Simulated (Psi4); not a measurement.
**B3LYP/6-31G(d) (spherical functions) run of CHCl2F (dichlorofluoromethane)**

What is the vertical singlet–triplet gap of CHCl2F (dichlorofluoromethane) at B3LYP/6-31G* (spherical functions)? 

The results are computed with Psi4 1.11.

2 further runs of the same task are left out: 2 set aside as unsound or not needed.

**Measured values to compare with.**

NIST CCCBDB quotes, for the gas: dipole moment 1.29 D.

The runs below are set against these values where they give the same quantity.

## (1) The system as given

CHCl2F has 5 atoms, charge 0, and is taken as a singlet. As SMILES, `FC(Cl)Cl`. The coordinates come from a PBE0-D4/def2-TZVP relaxation.

Bond lengths: F1–C2 1.340 Å, C2–Cl3 1.759 Å, C2–Cl4 1.759 Å, C2–H5 1.088 Å. Angles: F1–C2–Cl3 109.4°, F1–C2–Cl4 109.4°, Cl3–C2–Cl4 111.6°, F1–C2–H5 109.7°, Cl3–C2–H5 108.4°, Cl4–C2–H5 108.4°.

## (2) A single-point energy at B3LYP/6-31G(d) (spherical functions)

Contents of input.json:

```json
{
 "schema_name": "qcschema_input",
 "schema_version": 1,
 "molecule": {
  "schema_name": "qcschema_molecule",
  "schema_version": 2,
  "symbols": ["F", "C", "Cl", "Cl", "H"],
  "geometry": [-1.11607225, 0.25038871, 2.32511902, 0.01209425, 0.18783878, 0.05801459, 2.75881117, -1.67580913, 0.23980625, -2.11724915, -0.99248416, -2.20549936, 0.55671332, 2.09079298, -0.49605311],
  "molecular_charge": 0,
  "molecular_multiplicity": 1,
  "fix_symmetry": "c1"
 },
 "driver": "energy",
 "model": {
  "method": "b3lyp",
  "basis": "6-31G*"
 },
 "keywords": {
  "puream": true,
  "e_convergence": 1e-09,
  "d_convergence": 1e-08,
  "scf_type": "pk",
  "dft_radial_points": 99,
  "dft_spherical_points": 590,
  "scf_properties": ["QUADRUPOLE", "MULLIKEN_CHARGES", "LOWDIN_CHARGES"]
 }
}
```

Run with:

```console
$ psi4 --qcschema input.json -n 1 --memory 1600MB
```

stdout, shortened:

```text
[...]
  Running in c1 symmetry.
[...]
  Nuclear repulsion =  211.954260614538413
[...]
  Multiplicity = 1
[...]
  Nalpha       = 25
  Nbeta        = 25
[...]
    Number of basis functions: 66
[...]
   @RKS iter   1: -1058.87957917989911   -4.27730e-02   4.27344e-03 DIIS/ADIIS
[...]
   @RKS iter  10: -1058.91337056181260   -5.91172e-12   8.75738e-09 DIIS
[...]
    Orbital Energies [Eh]
    ---------------------
    Doubly Occupied:
       1A   -101.547432     2A   -101.547412     3A    -24.731623
       4A    -10.387195     5A     -9.481883     6A     -9.481832
       7A     -7.245174     8A     -7.245153     9A     -7.234837
      10A     -7.234826    11A     -7.234633    12A     -7.234631
      13A     -1.261157    14A     -0.918516    15A     -0.850017
      16A     -0.679468    17A     -0.568884    18A     -0.530203
      19A     -0.522518    20A     -0.411240    21A     -0.407534
      22A     -0.357691    23A     -0.336374    24A     -0.334213
      25A     -0.321422
[...]
  @RKS Final Energy: -1058.91337056181260
   => Energetics <=
    Nuclear Repulsion Energy =            211.9542606145384127
    One-Electron Energy =               -1883.7328304755292265
    Two-Electron Energy =                 671.5555266287933591
    DFT Exchange-Correlation Energy =     -58.6903273296151440
    Empirical Dispersion Energy =           0.0000000000000000
    VV10 Nonlocal Energy =                  0.0000000000000000
    Total Energy =                      -1058.9133705618125987
[...]
 Multipole Moments:
 ------------------------------------------------------------------------------------
     Multipole            Electronic (a.u.)      Nuclear  (a.u.)        Total (a.u.)
 ------------------------------------------------------------------------------------
 L = 1.  Multiply by 2.5417464519 to convert [e a0] to [Debye]
 Dipole X            :         -0.4004712            0.5410048            0.1405337
 Dipole Y            :         -0.9133836            1.4021284            0.4887448
 Dipole Z            :          0.5432342           -0.6868901           -0.1436559
 Magnitude           :                                                    0.5284488
 L = 2.  Multiply by 1.3450342976 to convert [e a0^2] to [Debye ang]
 Quadrupole XX       :       -244.1922773          217.0770555          -27.1152217
 Quadrupole XY       :         43.3909948          -43.0050172            0.3859776
[...]
  Mulliken Charges: (a.u.)
   Center  Symbol    Alpha    Beta     Spin     Total
       1     F     4.62773  4.62773  0.00000 -0.25547
       2     C     2.98926  2.98926  0.00000  0.02147
       3    CL     8.49736  8.49736  0.00000  0.00528
       4    CL     8.49736  8.49736  0.00000  0.00528
       5     H     0.38828  0.38828  0.00000  0.22343
   Total alpha = 25.00000, Total beta = 25.00000, Total charge = -0.00000
  Lowdin Charges: (a.u.)
   Center  Symbol    Alpha    Beta     Spin     Total
       1     F     4.55244  4.55244  0.00000 -0.10489
[...]
```

The result, in JSON:

```text
{
 "driver": "energy",
 "model": {
  "method": "b3lyp",
  "basis": "6-31G*"
 },
 "success": true,
 "return_result": -1058.9133705618126,
 "properties": {
  "calcinfo_nbasis": 66,
  "calcinfo_nmo": 66,
  "calcinfo_nalpha": 25,
  "calcinfo_nbeta": 25,
  "calcinfo_natom": 5,
  "nuclear_repulsion_energy": 211.9542606145384,
  "return_energy": -1058.9133705618126,
  "scf_one_electron_energy": -1883.7328304755292,
  "scf_two_electron_energy": 671.5555266287934,
  "scf_xc_energy": -58.690327329615144,
  "scf_dipole_moment": [0.1405336559168342, 0.48874476422823254, -0.14365591321323967],
  "scf_total_energy": -1058.9133705618126,
  "scf_iterations": 10
 }
}
```

It took 5.4 s on 1 thread of AMD EPYC 9R45 (Zen 5), shared host; peak memory 0.69 GiB.

## (3) The triplet, same level

Contents of chcl2f.inp:

```
memory 1600 MB

molecule molecule1 {
  0 3
  F
  C 1 R2
  Cl 2 R3 1 A3
  Cl 2 R4 1 A4 3 D4
  H 2 R5 1 A5 3 D5

  R2 = 1.340442
  R3 = 1.759121
  A3 = 109.44472
  R4 = 1.759127
  A4 = 109.44475
  D4 = 122.53864
  R5 = 1.087692
  A5 = 109.65805
  D5 = -118.72859
  symmetry c1
  no_reorient
  no_com
}

set globals {
  basis 6-31G*
  reference uks
  puream true
  e_convergence 1e-09
  d_convergence 1e-08
  scf_type pk
  dft_radial_points 99
  dft_spherical_points 590
  maxiter 200
}

energy_value = energy('b3lyp')
print_variables()
```

Run with:

```console
$ psi4 -i chcl2f.inp -o chcl2f.out -n 1
```

chcl2f.out, shortened:

```text
[...]
  Running in c1 symmetry.
[...]
  Nuclear repulsion =  211.954273436099840
[...]
  Multiplicity = 3
[...]
  Nalpha       = 26
  Nbeta        = 24
[...]
    Number of basis functions: 66
[...]
   @UKS iter   1: -1058.62682092008345    2.09986e-01   4.77663e-03 ADIIS/DIIS
[...]
   @UKS iter  16: -1058.67311464313184   -4.54747e-13   6.86413e-09 DIIS
[...]
   @S^2 Observed:                2.004567619E+00
[...]
    Orbital Energies [Eh]
    ---------------------
    Alpha Occupied:
       1A   -101.581242     2A   -101.581222     3A    -24.714991
       4A    -10.304825     5A     -9.511717     6A     -9.511669
       7A     -7.276279     8A     -7.276264     9A     -7.269664
      10A     -7.269659    11A     -7.262551    12A     -7.262541
      13A     -1.244055    14A     -0.933015    15A     -0.876683
      16A     -0.676768    17A     -0.549374    18A     -0.534690
      19A     -0.519695    20A     -0.420706    21A     -0.408022
      22A     -0.380773    23A     -0.371943    24A     -0.354735
      25A     -0.348442    26A     -0.086644
    Alpha Virtual:
[...]
  @UKS Final Energy: -1058.67311464313184
   => Energetics <=
    Nuclear Repulsion Energy =            211.9542734360998395
    One-Electron Energy =               -1883.1958933045145841
    Two-Electron Energy =                 671.2719140690674067
    DFT Exchange-Correlation Energy =     -58.7034088437845014
    Empirical Dispersion Energy =           0.0000000000000000
    VV10 Nonlocal Energy =                  0.0000000000000000
    Total Energy =                      -1058.6731146431318393
[...]
 Multipole Moments:
 ------------------------------------------------------------------------------------
     Multipole            Electronic (a.u.)      Nuclear  (a.u.)        Total (a.u.)
 ------------------------------------------------------------------------------------
 L = 1.  Multiply by 2.5417464519 to convert [e a0] to [Debye]
 Dipole X            :          0.9167392           -1.2574498           -0.3407107
 Dipole Y            :         -0.5025010            0.6892668            0.1867658
 Dipole Z            :         -0.6320856            0.8210959            0.1890104
 Magnitude           :                                                    0.4320766
[...]
```

It took 11 s on 1 thread of AMD EPYC 9R45 (Zen 5), shared host; peak memory 0.69 GiB.

## (4) What came out

Level: B3LYP/6-31G* (spherical functions).

| quantity | value |
| --- | --- |
| singlet: total energy | -1058.91337 Eh |
| singlet: dipole moment | 1.34 D |
| singlet: HOMO energy | -8.75 eV |
| singlet: LUMO energy | -0.43 eV |
| singlet: HOMO–LUMO gap | 8.32 eV |
| triplet: total energy | -1058.67311 Eh |
| triplet: dipole moment | 1.10 D |
| triplet: HOMO energy (highest over α and β) | -2.36 eV |
| triplet: ⟨S²⟩ | 2.005 |
| vertical energy of the triplet above the singlet | 6.538 eV |

At this shape the triplet lies 6.54 eV (151 kcal/mol) above the singlet. Mulliken charges (singlet) run from -0.26 on F1 to +0.22 on H5. At B3LYP/6-31G*: Experiment gives 1.29 D for the dipole moment (NIST CCCBDB), so the computed value is 0.05 D (4 %) too high.
